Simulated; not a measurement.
A calculation on rock-salt KBr returned lattice constant a 6.666 Å, bulk modulus 14.2 GPa, cohesive energy 2.92 eV/atom.

For reference: lattice constant a 6.541 Å (measured, low temperature, zero-point motion not removed; as tabulated in Doll and Stoll (1998), arXiv:cond-mat/9801031); bulk modulus 17.9 GPa (measured, 0 K, extrapolated to 0 K; as tabulated in Doll and Stoll (1998), arXiv:cond-mat/9801031).

Which level of theory produced these numbers?
A) r²SCAN
B) Hartree–Fock
C) PBEsol
D) HSE06

D, HSE06

The others give: PBEsol 6.550 Å, 15.4 GPa, 3.02 eV/atom; r²SCAN 6.609 Å, 15.9 GPa, 3.08 eV/atom; Hartree–Fock 6.895 Å, 12.1 GPa, 2.41 eV/atom.

Unless a cell is named, each level is at its own relaxed cell (Hartree–Fock 40.97, HSE06 37.03, PBEsol 35.13, r²SCAN 36.08 Å³/atom).

Caveats: Hartree–Fock's cell is over a tenth larger in volume than the measured one, in the same rock-salt structure, since the method leaves out electron correlation and with it dispersion. The program's density-functional and Hartree–Fock values are scalar-relativistic unless marked +SOC, with PAW data made under PBE.
